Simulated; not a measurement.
# HNO: geometry and frequencies at several levels

The task, for HNO: geometry and frequencies at several levels.

Method: the levels named in each step.

**Measured values to compare with.**

NIST CCCBDB Release 22 (SRD 101), experimental dipoles reports, for the gas of HNO: dipole moment 1.67 D.

The results are compared with them further down.

**1. The structure to begin with**

Bond lengths: N1–O2 1.201 Å, N1–H3 1.062 Å. Angles: O2–N1–H3 112.4°.

Structure file:

```xyz
3

N    -0.5006    0.3437   -0.0001
O     0.5238   -0.2831   -0.0005
H    -1.3583   -0.2824    0.0098
```

**2. A rough first relaxation, PBE-D4/def2-SVP**

This run stands in another session on the same molecule. It ended at:

```xyz
3

N    -0.4917    0.3703   -0.0004
O     0.5149   -0.2922   -0.0004
H    -1.3583   -0.3000    0.0100
```

**3. Relaxation, PBE0-D4/def2-TZVPP**

This run stands in another session on the same molecule. It ended at:

```xyz
3

N    -0.4983    0.3610   -0.0003
O     0.4978   -0.2903   -0.0003
H    -1.3346   -0.2925    0.0098
```

**4. Relaxation, CCSD(T)/cc-pV(T+d)Z**

input.yaml

```yaml
crystal:
  periodic: [false, false, false]
  atoms:
    - { symbol: "N", position_ang: [-0.49826077, 0.36100992, -0.00028756] }
    - { symbol: O, position_ang: [0.49775603, -0.29034092, -0.00030632] }
    - { symbol: H, position_ang: [-1.33457526, -0.29251901, 0.00978388] }
basis:
  gaussian: { orbitals: "cc-pV(T+d)Z.json" }
correlation:
  method: ccsd_t
relax:
  f_tol: 0.002
  max_steps: 40
```

Command:

```console
dft run input.yaml --threads 2 --pin off --max-ram 5120MiB --backend cpu --events-out ev --progress --plain --runs-dir out
```

The log of the run, cut to the lines that bear on the results:

```text
Warning: RAYON_NUM_THREADS=2 ignored (pool sized by the plan → 2); use --threads N
[...]
Functional definition: HF
[...]
532 factors; integrals over basis functions are off by at most 2.8e-4 eV
[...]
mean field -3533.08505895 eV, -129.8384811052 hartree, gradient 4.9e-6 eV, S^2 0.000000; 0 other end points of the search recorded, 0 dependent functions left out; unrestricted orbitals would lower it
2 core orbitals not correlated: weight in the atoms' cores, before any rotation towards them, 1.000 or more for the frozen orbitals, at most 0.000 for the correlated occupied ones
reference -3533.08505895 eV, -129.8384811052 hartree; 6, 6 occupied and 66, 66 virtual orbitals, 532 factors
second order -11.79180610 eV of doubles, -0.00000000 eV of singles
cycle   1  -11.51466321 eV  change    2.8e-1 eV  update   8.2e-2
[...]
perturbative correction -0.52542319 eV, -0.0193089462 hartree
[...]
relax step   1: F+E_penalty+E_count = -3545.58045118 eV  Δ(F+E_penalty+E_count) = +0.000e0 eV  max|allowed force component| = 1.506e0 eV/Å  Δτ_max = 0.0000 Å  (49 SCF iters, accepted)
[...]
relax step   4: F+E_penalty+E_count = -3545.60161782 eV  Δ(F+E_penalty+E_count) = -1.476e-4 eV  max|allowed force component| = 1.044e-2 eV/Å  Δτ_max = 0.0023 Å  (36 SCF iters, accepted)
[...]
relax step   5: F+E_penalty+E_count = -3545.60161976 eV  Δ(F+E_penalty+E_count) = -1.939e-6 eV  max|allowed force component| = 1.203e-3 eV/Å  Δτ_max = 0.0003 Å  (26 SCF iters, accepted)
532 factors; integrals over basis functions are off by at most 2.6e-4 eV
[...]
mean field -3533.00784513 eV, -129.8356435497 hartree, gradient 6.4e-6 eV, S^2 0.000000; 1 other end points of the search recorded, 0 dependent functions left out; unrestricted orbitals would lower it
2 core orbitals not correlated: weight in the atoms' cores, before any rotation towards them, 1.000 or more for the frozen orbitals, at most 0.000 for the correlated occupied ones
reference -3533.00784513 eV, -129.8356435497 hartree; 6, 6 occupied and 66, 66 virtual orbitals, 532 factors
second order -11.89985242 eV of doubles, -0.00000000 eV of singles
[...]
cycle  13  -12.05009539 eV  change   -4.1e-6 eV  update   1.3e-6
perturbative correction -0.54367926 eV, -0.0199798441 hartree
[...]
Total energy: -3545.60161977 eV, -130.2984562316 hartree
Atom 0 at    -0.509338     0.368924    -0.000293 Å, force     0.000836    -0.000850     0.000003 eV/Å
Atom 1 at     0.505614    -0.297845    -0.000287 Å, force    -0.001203     0.000686     0.000001 eV/Å
Atom 2 at    -1.331356    -0.292929     0.009770 Å, force     0.000367     0.000165    -0.000003 eV/Å
Dipole moment:    -0.321013    -0.144743     0.002977 e Å
```

Run time: 24 s. Hardware: 2 threads of Intel Xeon at 2.70GHz, shared host; peak memory 0.28 GiB.

The steps of the relaxation:

```csv
step,E - E(step 1) (eV),largest force component (eV/Å)
1,0.0000,1.5063
2,-0.0185,0.4943
3,-0.0210,0.0725
4,-0.0212,0.0104
5,-0.0212,0.0012
```

Step 1 is the start.

Before: Bond lengths: N1–O2 1.190 Å, N1–H3 1.061 Å. Angles: O2–N1–H3 108.8°.

After: Bond lengths: N1–O2 1.214 Å, N1–H3 1.055 Å. Angles: O2–N1–H3 107.9°.

**5. Frequencies, CCSD(T)/cc-pV(T+d)Z**

input.yaml

```yaml
crystal:
  periodic: [false, false, false]
  atoms:
    - { symbol: "N", position_ang: [-0.50933829, 0.3689238, -0.00029296] }
    - { symbol: O, position_ang: [0.50561386, -0.29784471, -0.00028666] }
    - { symbol: H, position_ang: [-1.33135556, -0.2929291, 0.00976962] }
basis:
  gaussian: { orbitals: "cc-pV(T+d)Z.json" }
correlation:
  method: ccsd_t
phonons: {}
```

Command:

```console
dft run input.yaml --threads 2 --pin off --max-ram 5120MiB --backend cpu --events-out ev --progress --plain --runs-dir out
```

The log of the run, cut to the lines that bear on the results:

```text
Warning: RAYON_NUM_THREADS=2 ignored (pool sized by the plan → 2); use --threads N
[...]
[... 1 set-up line as earlier in the session ...]
[...]
532 factors; integrals over basis functions are off by at most 2.6e-4 eV
[...]
mean field -3533.00784553 eV, -129.8356435643 hartree, gradient 5.8e-6 eV, S^2 0.000000; 0 other end points of the search recorded, 0 dependent functions left out; unrestricted orbitals would lower it
2 core orbitals not correlated: weight in the atoms' cores, before any rotation towards them, 1.000 or more for the frozen orbitals, at most 0.000 for the correlated occupied ones
reference -3533.00784553 eV, -129.8356435643 hartree; 6, 6 occupied and 66, 66 virtual orbitals, 532 factors
second order -11.89985225 eV of doubles, -0.00000000 eV of singles
cycle   1  -11.56900431 eV  change    3.3e-1 eV  update   8.6e-2
[...]
perturbative correction -0.54367937 eV, -0.0199798484 hartree
[...]
2 core orbitals not correlated: weight in the atoms' cores, before any rotation towards them, 1.000 or more for the frozen orbitals, at most 0.000 for the correlated occupied ones
reference -3533.00623800 eV, -129.8355844890 hartree; 6, 6 occupied and 66, 66 virtual orbitals, 532 factors
second order -11.90123925 eV of doubles, -0.00000000 eV of singles
[...]
cycle  13  -12.05141220 eV  change   -4.0e-6 eV  update   1.3e-6
perturbative correction -0.54393715 eV, -0.0199893215 hartree
[...]
Total energy: -3545.60162092 eV, -130.2984562736 hartree
Atom 0 at    -0.509338     0.368924    -0.000293 Å, force     0.000836    -0.000848     0.000003 eV/Å
Atom 1 at     0.505614    -0.297845    -0.000287 Å, force    -0.001201     0.000684     0.000001 eV/Å
Atom 2 at    -1.331356    -0.292929     0.009770 Å, force     0.000365     0.000163    -0.000003 eV/Å
Dipole moment:    -0.321013    -0.144742     0.002977 e Å
Vibrations: 1540.38 1596.63 2937.70 cm⁻¹, zero-point energy 0.376584 eV
```

Wall time 49 s (2 threads of Intel Xeon at 2.70GHz, shared host); peak memory 0.28 GiB.

Harmonic frequencies (cm⁻¹; negative: imaginary): 1540, 1597, 2938.

**6. Relaxation, CCSD(T)/cc-pwCVTZ, all electrons**

input.yaml, as its differences from that of step 5:

```diff
@@ -7,5 +7,8 @@
 basis:
-  gaussian: { orbitals: "cc-pV(T+d)Z.json" }
+  gaussian: { orbitals: cc-pwCVTZ.json }
 correlation:
   method: ccsd_t
-phonons: {}
+  frozen_orbitals: { H: 0, "N": 0, O: 0 }
+relax:
+  f_tol: 0.002
+  max_steps: 40
```

Command:

```console
dft run input.yaml --threads 2 --pin off --max-ram 5120MiB --backend cpu --events-out ev --progress --plain --runs-dir out
```

The log of the run, cut to the lines that bear on the results:

```text
Warning: RAYON_NUM_THREADS=2 ignored (pool sized by the plan → 2); use --threads N
[...]
[... 1 set-up line as earlier in the session ...]
[...]
646 factors; integrals over basis functions are off by at most 2.8e-4 eV
[...]
mean field -3533.02026819 eV, -129.8361000889 hartree, gradient 1.1e-6 eV, S^2 0.000000; 0 other end points of the search recorded, 0 dependent functions left out; unrestricted orbitals would lower it
reference -3533.02026819 eV, -129.8361000889 hartree; 8, 8 occupied and 92, 92 virtual orbitals, 646 factors
second order -14.83469038 eV of doubles, -0.00000000 eV of singles
cycle   1  -14.51736245 eV  change    3.2e-1 eV  update   8.7e-2
[...]
perturbative correction -0.58882540 eV, -0.0216389343 hartree
[...]
relax step   1: F+E_penalty+E_count = -3548.63559407 eV  Δ(F+E_penalty+E_count) = +0.000e0 eV  max|allowed force component| = 1.803e-1 eV/Å  Δτ_max = 0.0000 Å  (47 SCF iters, accepted)
[...]
646 factors; integrals over basis functions are off by at most 2.7e-4 eV
[...]
mean field -3533.03510865 eV, -129.8366454657 hartree, gradient 3.1e-6 eV, S^2 0.000000; 1 other end points of the search recorded, 0 dependent functions left out; unrestricted orbitals would lower it
reference -3533.03510865 eV, -129.8366454657 hartree; 8, 8 occupied and 92, 92 virtual orbitals, 646 factors
second order -14.81929464 eV of doubles, -0.00000000 eV of singles
[...]
cycle  13  -15.01491180 eV  change   -3.8e-6 eV  update   1.1e-6
perturbative correction -0.58595339 eV, -0.0215333898 hartree
[...]
Total energy: -3548.63597383 eV, -130.4099666866 hartree
Atom 0 at    -0.508798     0.367563    -0.000285 Å, force     0.000846    -0.000262    -0.000002 eV/Å
Atom 1 at     0.503971    -0.297037    -0.000284 Å, force     0.000528     0.000421    -0.000006 eV/Å
Atom 2 at    -1.330254    -0.292376     0.009759 Å, force    -0.001374    -0.000159     0.000009 eV/Å
Dipole moment:    -0.320390    -0.145824     0.002983 e Å
```

Run time: 73 s. Hardware: 2 threads of Intel Xeon at 2.70GHz, shared host; peak memory 0.59 GiB.

The steps of the relaxation:

| step | energy from step 1 (eV) | largest force component (eV/Å) |
| --- | --- | --- |
| 1 | 0.0000 | 0.1803 |
| 2 | -0.0003 | 0.0559 |
| 3 | -0.0004 | 0.0033 |
| 4 | -0.0004 | 0.0014 |

Step 1 is the start.

Before: Bond lengths: N1–O2 1.214 Å, N1–H3 1.055 Å. Angles: O2–N1–H3 107.9°.

After: Bond lengths: N1–O2 1.211 Å, N1–H3 1.054 Å. Angles: O2–N1–H3 107.9°.

**7. Geometries side by side**

| level | N1–O2 (Å) | rotational constants (MHz) | dipole (D) | highest frequency (cm⁻¹) | CPU time |
| --- | --- | --- | --- | --- | --- |
| PBE0-D4/def2-TZVPP | 1.1901 | 562790, 43599, 40465 | 1.67 | - | 7.1 s |
| CCSD(T)/cc-pV(T+d)Z | 1.2144 | 560340, 42071, 39133 | 1.69 | 2938 | 44 s |
| CCSD(T)/cc-pwCVTZ, all electrons | 1.2114 | 562840, 42267, 39315 | 1.69 | - | 2.3 min |

Constants are for the commonest isotopes at the equilibrium geometry; times are CPU times of the relaxations.

**8. Summary of results**

```
                                 quantity              value
N1–O2 at CCSD(T)/cc-pwCVTZ, all electrons            1.211 Å
       frequencies at CCSD(T)/cc-pV(T+d)Z  1540 to 2938 cm⁻¹
```

**Reading.** The N–O distance spreads over 0.024 Å, from PBE0-D4/def2-TZVPP (shortest) to CCSD(T)/cc-pV(T+d)Z. Against the measured dipole moment of HNO, 1.67 D (NIST CCCBDB Release 22 (SRD 101), experimental dipoles), the calculated 1.69 D is off by +1.2 %. That is CCSD(T)/cc-pwCVTZ, all electrons. No mode is imaginary, so the geometry is a minimum.
